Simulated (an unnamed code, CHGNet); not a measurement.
## hcp Tc, cohesive energy

Reference value: 7.17 eV/atom (measured, finite-temperature (and zero-point) corrections as in the cited sets, sources range from 6.88 to 7.17; as tabulated in Jana et al. (2018), arXiv:1807.00350).

What do CHGNet 0.3.0, LDA, PBE, r²SCAN, HSE06 give, and how far is each from the reference?


```tsv
level (code)	value (eV/atom)	cell (Å³/atom)	error (eV/atom)
CHGNet 0.3.0 (CHGNet)	6.13	14.56	-1.04
LDA (unnamed code)	8.80	13.77	+1.63
PBE (unnamed code)	6.91	14.44	-0.26
r²SCAN (unnamed code)	6.26	14.20	-0.91
HSE06 (unnamed code)	5.57	13.91	-1.60
```

Leaving aside CHGNet 0.3.0 and HSE06, which can be fitted to such values or carry a doubt: Of the other levels PBE (-0.26 eV/atom) comes nearest. Farthest off: LDA (+1.63 eV/atom). Of these only PBE lands within 0.5 eV/atom. The spread of the measured values (6.88 to 7.17 eV/atom) is far too small to explain the miss of LDA.

CHGNet 0.3.0: free atoms can lie outside what these potentials were trained on. CHGNet 0.3.0: the energies of CHGNet 0.3.0 hold corrections fitted to measured formation enthalpies. HSE06: the free atom's electronic state is in doubt. Each level is taken at its own relaxed cell. Cutoffs and k meshes differ between the levels. The unnamed code's density-functional and Hartree–Fock values are scalar-relativistic unless marked +SOC, with PAW data made under PBE.

Machine-learned potentials (CHGNet 0.3.0) are trained on DFT data, which may include these solids.

Differences are worked out from the printed values.

The unnamed code is a quantum-chemistry and plane-wave program.
